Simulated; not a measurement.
**C₃H₇ClO: single points with varied inputs**

Aim: run C₃H₇ClO under a spread of inputs, and see what each costs and gives.

Program: an electronic-structure code, Gaussian basis. Level of theory: the settings change from run to run. These are calculated values, not measurements.

### Step 1. The relaxed structure

The structure was relaxed beforehand with PBE0-D4 in a triple-zeta def2 set.

SMILES `CC(C)(O)Cl`, 12 atoms, charge 0, spin multiplicity 1.

Atoms are counted from 1 here; the program's logs count them from 0.

Bond lengths: C1–C2 1.513 Å, C1–H6 1.090 Å, C1–H7 1.092 Å, C1–H8 1.093 Å, C2–C3 1.508 Å, C2–O4 1.381 Å, C2–Cl5 1.847 Å, C3–H9 1.089 Å, C3–H10 1.089 Å, C3–H11 1.093 Å, O4–H12 0.963 Å. Angles: C2–C1–H6 111.0°, C2–C1–H7 110.7°, C2–C1–H8 108.8°, H6–C1–H7 108.2°, H6–C1–H8 109.2°, H7–C1–H8 109.0°, C1–C2–C3 113.6°, C1–C2–O4 112.4°, C1–C2–Cl5 106.5°, C3–C2–O4 107.6°, C3–C2–Cl5 107.5°, O4–C2–Cl5 109.0°, C2–C3–H9 110.6°, C2–C3–H10 109.9°, C2–C3–H11 108.9°, H9–C3–H10 109.2°, H9–C3–H11 109.3°, H10–C3–H11 108.9° and more.

### Step 2. PBE-QIDH/ANO-RCC-VTZP

Input file in.yaml:

```yaml
crystal:
  periodic: [false, false, false]
  atoms:
    - {symbol: C, position_ang: [-0.878225, 0.659102, -0.650610]}
    - {symbol: C, position_ang: [0.371251, -0.027964, -0.144685]}
    - {symbol: C, position_ang: [0.257080, -0.521919, 1.275290]}
    - {symbol: O, position_ang: [0.736953, -1.101657, -0.932180]}
    - {symbol: Cl, position_ang: [1.718655, 1.234487, -0.187802]}
    - {symbol: H, position_ang: [-1.137536, 1.510402, -0.021939]}
    - {symbol: H, position_ang: [-0.732670, 1.020960, -1.670603]}
    - {symbol: H, position_ang: [-1.703253, -0.057794, -0.642462]}
    - {symbol: H, position_ang: [0.030595, 0.301545, 1.950910]}
    - {symbol: H, position_ang: [1.191433, -0.990855, 1.581495]}
    - {symbol: H, position_ang: [-0.544074, -1.263041, 1.328438]}
    - {symbol: H, position_ang: [0.766592, -0.818369, -1.851753]}
basis:
  gaussian: {orbitals: ANO-RCC-VTZP}
hamiltonian: {xc: {name: PBE-QIDH}}
```

Run with:

```sh
> dft run in.yaml --threads 4 --pin off --events-out ev --progress --plain --max-ram 10444MiB
```

Output:

```text
Functional definition: PBE-QIDH
  name "PBE-QIDH"
  cite "Brémond, Sancho-García, Pérez-Jiménez & Adamo, J. Chem. Phys. 141, 031101 (2014) doi:10.1063/1.4890314"
  cite "Perdew, Burke & Ernzerhof, Phys. Rev. Lett. 77, 3865 (1996) doi:10.1103/PhysRevLett.77.3865"
  parameter a = 3^(-1/3)
  parameter c = 1/3
  exchange = (1 - a)*pbe_x + a*exact_x
  correlation = (1 - c)*pbe_c + c*(mp2_os + mp2_ss)
1453 factors; integrals over basis functions are off by at most 1.0e-3 eV
mean field evaluation 1: about -17811.3954 eV, gradient 4.7e1 eV
mean field evaluation 2: about -17811.9562 eV, gradient 4.7e1 eV
mean field evaluation 4: about -17816.4703 eV, gradient 4.9e0 eV
mean field evaluation 8: about -17816.5302 eV, gradient 3.5e-1 eV
mean field evaluation 16: about -17816.5305 eV, gradient 1.5e-4 eV
mean field -17816.53049904 eV, -654.7454193617 hartree, gradient 2.9e-6 eV, S^2 0.000000; 0 other end points of the search recorded, 0 dependent functions left out
9 core orbitals not correlated: weight in the atoms' cores, before any rotation towards them, 1.000 or more for the frozen orbitals, at most 0.000 for the correlated occupied ones
reference -17816.53051677 eV, -654.7454200130 hartree; 16, 16 occupied and 227, 227 virtual orbitals, 1453 factors
second order -29.49670643 eV of doubles, -0.00000000 eV of singles
Total energy: -17826.36275224 eV, -655.1067480023 hartree
Relativity: scalar
```

It took 12 s on 4 threads of Arm Neoverse V2, shared host; peak memory 0.84 GiB.

### Step 3. revPBE0/x2c-TZVPPall

This run has atoms shaken by 0.03 Å, a point charge of 0.50 e beside it.

Input file in.yaml:

```yaml
crystal:
  periodic: [false, false, false]
  atoms:
    - {symbol: C, position_ang: [-0.865424, 0.672356, -0.677941]}
    - {symbol: C, position_ang: [0.358259, -0.029799, -0.180293]}
    - {symbol: C, position_ang: [0.269365, -0.544109, 1.254608]}
    - {symbol: O, position_ang: [0.728876, -1.115600, -0.963577]}
    - {symbol: Cl, position_ang: [1.742191, 1.265317, -0.188099]}
    - {symbol: H, position_ang: [-1.151385, 1.471569, -0.007829]}
    - {symbol: H, position_ang: [-0.731748, 0.994707, -1.658752]}
    - {symbol: H, position_ang: [-1.712893, -0.067059, -0.660760]}
    - {symbol: H, position_ang: [0.063169, 0.338422, 1.926891]}
    - {symbol: H, position_ang: [1.218194, -0.983496, 1.594459]}
    - {symbol: H, position_ang: [-0.565244, -1.271447, 1.302829]}
    - {symbol: H, position_ang: [0.751656, -0.844069, -1.835815]}
basis:
  gaussian: {orbitals: x2c-TZVPPall, point_charges: [{charge: 0.50, position_ang: [5.748, -0.172, 0.838]}]}
hamiltonian: {xc: {name: revPBE0}}
output: {forces: true}
```

Same command.

Output, shortened:

```text
Functional definition: revPBE0
  name "revPBE0"
  cite "Zhang & Yang, Phys. Rev. Lett. 80, 890 (1998) doi:10.1103/PhysRevLett.80.890"
  cite "Adamo & Barone, J. Chem. Phys. 110, 6158 (1999) doi:10.1063/1.478522"
  cite "Perdew, Burke & Ernzerhof, Phys. Rev. Lett. 77, 3865 (1996) doi:10.1103/PhysRevLett.77.3865"
[...]
1408 factors; their error is unknown
[...]
mean field -17834.79549495 eV, -655.4166455809 hartree, gradient 1.5e-5 eV, S^2 0.000000; 0 other end points of the search recorded, 0 dependent functions left out
[...]
reference -17834.79553148 eV, -655.4166469233 hartree; 25, 25 occupied and 239, 239 virtual orbitals, 1408 factors
Total energy: -17834.79553148 eV, -655.4166469233 hartree
Relativity: scalar
Atom 0 at    -0.865424     0.672356    -0.677941 Å, force    -1.335968    -1.520049     1.638034 eV/Å
[...]
Atom 2 at     0.269365    -0.544109     1.254608 Å, force    -0.407402     1.133470     0.522310 eV/Å
Atom 3 at     0.728876    -1.115600    -0.963577 Å, force     0.007178    -0.295010     2.674425 eV/Å
Atom 4 at     1.742191     1.265317    -0.188099 Å, force    -0.087997    -0.258550    -0.102713 eV/Å
Atom 5 at    -1.151385     1.471569    -0.007829 Å, force     0.057763     0.381601    -0.062880 eV/Å
Atom 6 at    -0.731748     0.994707    -1.658752 Å, force     0.157217     0.832087    -1.702074 eV/Å
Atom 7 at    -1.712893    -0.067059    -0.660760 Å, force     0.702833     0.535732    -0.086479 eV/Å
Atom 8 at     0.063169     0.338422     1.926891 Å, force     0.021735    -1.024636    -0.580248 eV/Å
Atom 9 at     1.218194    -0.983496     1.594459 Å, force    -0.383918    -0.051582    -0.302849 eV/Å
Atom 10 at    -0.565244    -1.271447     1.302829 Å, force     0.508374     0.295411     0.145767 eV/Å
Atom 11 at     0.751656    -0.844069    -1.835815 Å, force     0.055416     0.716689    -2.836276 eV/Å
Dipole moment:    -0.596964    -0.088750    -0.134370 e Å
```

It took 4.4 s on 4 threads of Arm Neoverse V2, shared host; peak memory 0.78 GiB.

Largest force 2.926 eV/Å, dipole 2.97 D.

### Step 4. r2SCAN0/cc-pVTZ

This run has D4 dispersion, the search for lower states set to off.

Input file in.yaml:

```yaml
crystal:
  periodic: [false, false, false]
  atoms:
    - {symbol: C, position_ang: [-0.878225, 0.659102, -0.650610]}
    - {symbol: C, position_ang: [0.371251, -0.027964, -0.144685]}
    - {symbol: C, position_ang: [0.257080, -0.521919, 1.275290]}
    - {symbol: O, position_ang: [0.736953, -1.101657, -0.932180]}
    - {symbol: Cl, position_ang: [1.718655, 1.234487, -0.187802]}
    - {symbol: H, position_ang: [-1.137536, 1.510402, -0.021939]}
    - {symbol: H, position_ang: [-0.732670, 1.020960, -1.670603]}
    - {symbol: H, position_ang: [-1.703253, -0.057794, -0.642462]}
    - {symbol: H, position_ang: [0.030595, 0.301545, 1.950910]}
    - {symbol: H, position_ang: [1.191433, -0.990855, 1.581495]}
    - {symbol: H, position_ang: [-0.544074, -1.263041, 1.328438]}
    - {symbol: H, position_ang: [0.766592, -0.818369, -1.851753]}
basis:
  gaussian: {orbitals: cc-pVTZ}
hamiltonian: {xc: {name: r2SCAN0}, dispersion: d4}
scf: {lower_state_search: off}
output: {forces: true}
```

Launched as before.

Output, shortened:

```text
Functional definition: r2SCAN0
  name "r2SCAN0"
  cite "Bursch, Neugebauer, Ehlert & Grimme, J. Chem. Phys. 156, 134105 (2022) doi:10.1063/5.0086040"
  cite "Furness, Kaplan, Ning, Perdew & Sun, J. Phys. Chem. Lett. 11, 8208 (2020) doi:10.1021/acs.jpclett.0c02405"
  cite "Furness, Kaplan, Ning, Perdew & Sun, J. Phys. Chem. Lett. 11, 9248 (2020) doi:10.1021/acs.jpclett.0c03077"
  parent r2scan
[...]
1405 factors; their error is unknown
[...]
mean field -17793.44279658 eV, -653.8969619455 hartree, gradient 1.2e-6 eV, S^2 0.000000; 0 other end points of the search recorded, 0 dependent functions left out
[...]
reference -17793.44280509 eV, -653.8969622585 hartree; 25, 25 occupied and 227, 227 virtual orbitals, 1405 factors
Total energy: -17793.51336542 eV, -653.8995553026 hartree
Atom 0 at    -0.878225     0.659102    -0.650610 Å, force    -0.071174     0.041236    -0.030641 eV/Å
[...]
Atom 4 at     1.718655     1.234487    -0.187802 Å, force     0.043038     0.029289    -0.007387 eV/Å
Atom 5 at    -1.137536     1.510402    -0.021939 Å, force     0.052217    -0.144614    -0.098777 eV/Å
Atom 6 at    -0.732670     1.020960    -1.670603 Å, force    -0.014197    -0.066849     0.168657 eV/Å
Atom 7 at    -1.703253    -0.057794    -0.642462 Å, force     0.147484     0.105784     0.003066 eV/Å
Atom 8 at     0.030595     0.301545     1.950910 Å, force     0.037985    -0.132393    -0.120885 eV/Å
Atom 9 at     1.191433    -0.990855     1.581495 Å, force    -0.154366     0.082368    -0.064547 eV/Å
Atom 10 at    -0.544074    -1.263041     1.328438 Å, force     0.130063     0.123201    -0.029422 eV/Å
Atom 11 at     0.766592    -0.818369    -1.851753 Å, force    -0.003919    -0.075335     0.307587 eV/Å
Dipole moment:    -0.450095    -0.078414    -0.105419 e Å
Checks for a lower state left out: stability, starts, cluster_reference, orbital_swaps, neighbouring_geometries, increment
```

Wall time 4.9 s (4 threads of Arm Neoverse V2, shared host); peak memory 0.76 GiB.

Largest force 0.317 eV/Å, dipole 2.25 D.

### Step 5. PBE0-DH/x2c-TZVPPall

Set apart from the defaults: coordinates scaled by 1.12, the search for lower states set to off.

Input file in.yaml:

```yaml
crystal:
  periodic: [false, false, false]
  atoms:
    - {symbol: C, position_ang: [-0.983612, 0.738195, -0.728683]}
    - {symbol: C, position_ang: [0.415801, -0.031320, -0.162048]}
    - {symbol: C, position_ang: [0.287929, -0.584550, 1.428324]}
    - {symbol: O, position_ang: [0.825387, -1.233856, -1.044041]}
    - {symbol: Cl, position_ang: [1.924893, 1.382626, -0.210338]}
    - {symbol: H, position_ang: [-1.274040, 1.691650, -0.024572]}
    - {symbol: H, position_ang: [-0.820591, 1.143475, -1.871075]}
    - {symbol: H, position_ang: [-1.907644, -0.064729, -0.719558]}
    - {symbol: H, position_ang: [0.034267, 0.337730, 2.185019]}
    - {symbol: H, position_ang: [1.334405, -1.109757, 1.771274]}
    - {symbol: H, position_ang: [-0.609363, -1.414606, 1.487851]}
    - {symbol: H, position_ang: [0.858583, -0.916573, -2.073963]}
basis:
  gaussian: {orbitals: x2c-TZVPPall}
hamiltonian: {xc: {name: PBE0-DH}}
scf: {lower_state_search: off}
output: {forces: true}
```

Same command.

Output, shortened:

```text
Functional definition: PBE0-DH
  name "PBE0-DH"
  cite "Brémond & Adamo, J. Chem. Phys. 135, 024106 (2011) doi:10.1063/1.3604569"
  cite "Perdew, Burke & Ernzerhof, Phys. Rev. Lett. 77, 3865 (1996) doi:10.1103/PhysRevLett.77.3865"
[...]
1585 factors; integrals over basis functions are off by at most 1.0e-3 eV
[...]
mean field -17820.83040466 eV, -654.9034379785 hartree, gradient 5.9e-6 eV, S^2 0.000000; 0 other end points of the search recorded, 0 dependent functions left out
9 core orbitals not correlated: weight in the atoms' cores, before any rotation towards them, 1.000 or more for the frozen orbitals, at most 0.000 for the correlated occupied ones
reference -17820.83042570 eV, -654.9034387516 hartree; 16, 16 occupied and 239, 239 virtual orbitals, 1585 factors
second order -33.08260307 eV of doubles, -0.00000000 eV of singles
[...]
Atom 3 at     0.825387    -1.233856    -1.044041 Å, force    -0.983159     4.549210    -1.147737 eV/Å
Atom 4 at     1.924893     1.382626    -0.210338 Å, force    -2.178018    -2.044145     0.046715 eV/Å
Atom 5 at    -1.274040     1.691650    -0.024572 Å, force     0.948412    -2.652660    -1.832333 eV/Å
Atom 6 at    -0.820591     1.143475    -1.871075 Å, force    -0.322699    -1.156265     3.128896 eV/Å
Atom 7 at    -1.907644    -0.064729    -0.719558 Å, force     2.609964     2.073123     0.023474 eV/Å
Atom 8 at     0.034267     0.337730     2.185019 Å, force     0.711344    -2.419850    -2.242261 eV/Å
Atom 9 at     1.334405    -1.109757     1.771274 Å, force    -2.840037     1.485777    -1.065116 eV/Å
Atom 10 at    -0.609363    -1.414606     1.487851 Å, force     2.413546     2.279003    -0.316489 eV/Å
Atom 11 at     0.858583    -0.916573    -2.073963 Å, force    -0.231015    -0.861200     4.278310 eV/Å
Dipole moment:    -0.550868    -0.092161    -0.069285 e Å
Checks for a lower state left out: starts, cluster_reference, orbital_swaps, neighbouring_geometries, increment
```

It took 15 s on 4 threads of Arm Neoverse V2, shared host; peak memory 0.9 GiB.

Largest force 4.794 eV/Å, dipole 2.70 D.

### Step 6. RPBE/aug-cc-pVDZ

Set apart from the defaults: atoms shaken by 0.03 Å, density fitting with def2-universal-jkfit, D4 dispersion.

Input file in.yaml:

```yaml
crystal:
  periodic: [false, false, false]
  atoms:
    - {symbol: C, position_ang: [-0.921774, 0.669470, -0.699212]}
    - {symbol: C, position_ang: [0.371537, -0.031892, -0.144844]}
    - {symbol: C, position_ang: [0.260450, -0.511918, 1.278754]}
    - {symbol: O, position_ang: [0.712988, -1.161181, -0.938696]}
    - {symbol: Cl, position_ang: [1.690264, 1.268784, -0.199736]}
    - {symbol: H, position_ang: [-1.149441, 1.502921, -0.035164]}
    - {symbol: H, position_ang: [-0.708103, 1.031546, -1.682017]}
    - {symbol: H, position_ang: [-1.684759, -0.101117, -0.653707]}
    - {symbol: H, position_ang: [0.046114, 0.263721, 1.933442]}
    - {symbol: H, position_ang: [1.154645, -0.924380, 1.531252]}
    - {symbol: H, position_ang: [-0.582890, -1.220026, 1.292986]}
    - {symbol: H, position_ang: [0.778336, -0.812934, -1.832685]}
basis:
  gaussian: {orbitals: aug-cc-pVDZ, fitting: {mean_field: def2-universal-jkfit}}
hamiltonian: {xc: {name: RPBE}, dispersion: d4}
```

The command is unchanged.

Output:

```text
Functional definition: RPBE
  name "RPBE"
  cite "Hammer, Hansen & Nørskov, Phys. Rev. B 59, 7413 (1999) doi:10.1103/PhysRevB.59.7413"
  cite "Perdew, Burke & Ernzerhof, Phys. Rev. Lett. 77, 3865 (1996) doi:10.1103/PhysRevLett.77.3865"
  parameter kappa = 0.804
  parameter beta = 0.06672455060314922
  exchange = rpbe_x(kappa = kappa, mu = beta*pi^2/3)
  correlation = pbe_c(beta = beta)
556 factors; integrals over basis functions are off by at most 2.4e-1 eV
mean field evaluation 1: about -17777.9079 eV, gradient 8.5e1 eV
mean field evaluation 2: about -17731.1071 eV, gradient 1.6e2 eV
mean field evaluation 4: about -17794.2679 eV, gradient 1.6e1 eV
mean field evaluation 8: about -17794.7559 eV, gradient 3.5e-1 eV
mean field evaluation 16: about -17794.7562 eV, gradient 1.2e-4 eV
mean field -17794.75624647 eV, -653.9452303388 hartree, gradient 1.4e-5 eV, S^2 0.000000; 0 other end points of the search recorded, 0 dependent functions left out
reference -17794.75631928 eV, -653.9452330144 hartree; 25, 25 occupied and 157, 157 virtual orbitals, 556 factors
Total energy: -17795.71171805 eV, -653.9803432716 hartree
```

It took 1.5 s on 4 threads of Arm Neoverse V2, shared host.

### Step 7. B3LYP5/STO-3G

Set apart from the defaults: a grid of angular degree 11.

Input file in.yaml:

```yaml
crystal:
  periodic: [false, false, false]
  atoms:
    - {symbol: C, position_ang: [-0.878225, 0.659102, -0.650610]}
    - {symbol: C, position_ang: [0.371251, -0.027964, -0.144685]}
    - {symbol: C, position_ang: [0.257080, -0.521919, 1.275290]}
    - {symbol: O, position_ang: [0.736953, -1.101657, -0.932180]}
    - {symbol: Cl, position_ang: [1.718655, 1.234487, -0.187802]}
    - {symbol: H, position_ang: [-1.137536, 1.510402, -0.021939]}
    - {symbol: H, position_ang: [-0.732670, 1.020960, -1.670603]}
    - {symbol: H, position_ang: [-1.703253, -0.057794, -0.642462]}
    - {symbol: H, position_ang: [0.030595, 0.301545, 1.950910]}
    - {symbol: H, position_ang: [1.191433, -0.990855, 1.581495]}
    - {symbol: H, position_ang: [-0.544074, -1.263041, 1.328438]}
    - {symbol: H, position_ang: [0.766592, -0.818369, -1.851753]}
basis:
  gaussian: {orbitals: STO-3G, final_grid: {core_spheres: 5, valence_spheres: 4, degree: 11}}
hamiltonian: {xc: {name: B3LYP5}}
```

Same command.

Output, shortened:

```text
Functional definition: B3LYP5
  name "B3LYP5"
  cite "Stephens, Devlin, Chabalowski & Frisch, J. Phys. Chem. 98, 11623 (1994) doi:10.1021/j100096a001"
  cite "Becke, Phys. Rev. A 38, 3098 (1988) doi:10.1103/PhysRevA.38.3098"
  cite "Lee, Yang & Parr, Phys. Rev. B 37, 785 (1988) doi:10.1103/PhysRevB.37.785"
  cite "Vosko, Wilk & Nusair, Can. J. Phys. 58, 1200 (1980) doi:10.1139/p80-159"
[...]
484 factors; integrals over basis functions are off by at most 4.1e-5 eV
[...]
mean field -17586.25558506 eV, -646.2829723587 hartree, gradient 3.1e-5 eV, S^2 0.000000; 0 other end points of the search recorded, 0 dependent functions left out
reference -17586.25599464 eV, -646.2829874107 hartree; 25, 25 occupied and 11, 11 virtual orbitals, 484 factors
Total energy: -17586.25599464 eV, -646.2829874107 hartree
```

Wall time 0.2 s (4 threads of Arm Neoverse V2, shared host).

### Step 8. CAM-B3LYP/cc-pVDZ

Options: coordinates scaled by 1.12, relativity set to scalar.

Input file in.yaml:

```yaml
crystal:
  periodic: [false, false, false]
  atoms:
    - {symbol: C, position_ang: [-0.983612, 0.738195, -0.728683]}
    - {symbol: C, position_ang: [0.415801, -0.031320, -0.162048]}
    - {symbol: C, position_ang: [0.287929, -0.584550, 1.428324]}
    - {symbol: O, position_ang: [0.825387, -1.233856, -1.044041]}
    - {symbol: Cl, position_ang: [1.924893, 1.382626, -0.210338]}
    - {symbol: H, position_ang: [-1.274040, 1.691650, -0.024572]}
    - {symbol: H, position_ang: [-0.820591, 1.143475, -1.871075]}
    - {symbol: H, position_ang: [-1.907644, -0.064729, -0.719558]}
    - {symbol: H, position_ang: [0.034267, 0.337730, 2.185019]}
    - {symbol: H, position_ang: [1.334405, -1.109757, 1.771274]}
    - {symbol: H, position_ang: [-0.609363, -1.414606, 1.487851]}
    - {symbol: H, position_ang: [0.858583, -0.916573, -2.073963]}
basis:
  gaussian: {orbitals: cc-pVDZ}
hamiltonian: {xc: {name: CAM-B3LYP}, pseudopotentials: {relativity: scalar}}
output: {forces: true}
```

Launched as before.

Output, shortened:

```text
Functional definition: CAM-B3LYP
  name "CAM-B3LYP"
  cite "Yanai, Tew & Handy, Chem. Phys. Lett. 393, 51 (2004) doi:10.1016/j.cplett.2004.06.011"
  cite "Iikura, Tsuneda, Yanai & Hirao, J. Chem. Phys. 115, 3540 (2001) doi:10.1063/1.1383587"
  cite "Becke, Phys. Rev. A 38, 3098 (1988) doi:10.1103/PhysRevA.38.3098"
  cite "Lee, Yang & Parr, Phys. Rev. B 37, 785 (1988) doi:10.1103/PhysRevB.37.785"
  cite "Vosko, Wilk & Nusair, Can. J. Phys. 58, 1200 (1980) doi:10.1139/p80-159"
[...]
  # Exact exchange under (alpha + beta erf(omega r))/r, Becke's under what is left of 1/r.
[...]
1021 factors; integrals over basis functions are off by at most 1.5e-3 eV
369 factors; integrals over basis functions are off by at most 1.0e-5 eV
[...]
mean field -17826.50523858 eV, -655.1119842786 hartree, gradient 5.1e-5 eV, S^2 0.000000; 0 other end points of the search recorded, 0 dependent functions left out
[...]
Atom 2 at     0.287929    -0.584550     1.428324 Å, force     0.200979    -0.062340    -0.351637 eV/Å
Atom 3 at     0.825387    -1.233856    -1.044041 Å, force    -0.970487     4.209618    -0.713288 eV/Å
Atom 4 at     1.924893     1.382626    -0.210338 Å, force    -1.896991    -1.772578     0.039281 eV/Å
Atom 5 at    -1.274040     1.691650    -0.024572 Å, force     0.860649    -2.416705    -1.675836 eV/Å
Atom 6 at    -0.820591     1.143475    -1.871075 Å, force    -0.290700    -1.056897     2.857161 eV/Å
Atom 7 at    -1.907644    -0.064729    -0.719558 Å, force     2.384788     1.890237     0.015773 eV/Å
Atom 8 at     0.034267     0.337730     2.185019 Å, force     0.649821    -2.207203    -2.044573 eV/Å
Atom 9 at     1.334405    -1.109757     1.771274 Å, force    -2.592454     1.354739    -0.985454 eV/Å
Atom 10 at    -0.609363    -1.414606     1.487851 Å, force     2.207217     2.076774    -0.291595 eV/Å
Atom 11 at     0.858583    -0.916573    -2.073963 Å, force    -0.214643    -0.694715     3.759259 eV/Å
Dipole moment:    -0.550665    -0.117214    -0.086741 e Å
```

Run time: 1.6 s. Hardware: 4 threads of Arm Neoverse V2, shared host.

Largest force 4.379 eV/Å, dipole 2.74 D.

(Continued in part 2 of 2.)
